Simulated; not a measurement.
LaRh2 (cubic Laves (MgCu2 type), Fd-3m), the unnamed program at the r²SCAN level (PAW), all energies at zero smearing, with the estimated change up to a 700 eV cutoff added, with one set of potentials and settings (totals compare only within such a set). Cell of 6 atoms (2 La, 4 Rh): -38194.840 eV.

```csv
element,reference phase,E (eV/atom)
La,"P6_3/mmc, 4 atoms in the cell",-6264.6784
Rh,"Fm-3m, 1 atoms in the cell",-6415.2735
```

Formation energy per atom, worked out: (-38194.840 − 2×(-6264.6784) − 4×(-6415.2735))/6 = -0.732 eV/atom (-71 kJ per mol of atoms), at 0 K, without zero-point energy or fitted corrections.

Measured, for comparison: ΔH_f (eV/atom) -0.60 [room temperature; 298 K; as given in Amanda Wang, Ryan Kingsbury, Matthew McDermott et al., Scientific Reports (2021), doi:10.1038/s41598-021-94550-5] against -0.73. The calculation is for a static lattice.

The workflow started from a Materials Project entry (that database holds measured and hypothetical structures alike); the Crystallography Open Database files this formula in space group No. 227, but the cells were not matched. Its standing as an ambient phase is unchecked. Symmetry was held in the r²SCAN relaxation; its stability against distortions is not shown here. No spin polarisation was allowed. The references are the lowest solids computed at this level, not always the standard phases. Scalar-relativistic: spin–orbit coupling is off unless named, which matters more the heavier the elements.

Potentials: the later of the program's two PAW sets.
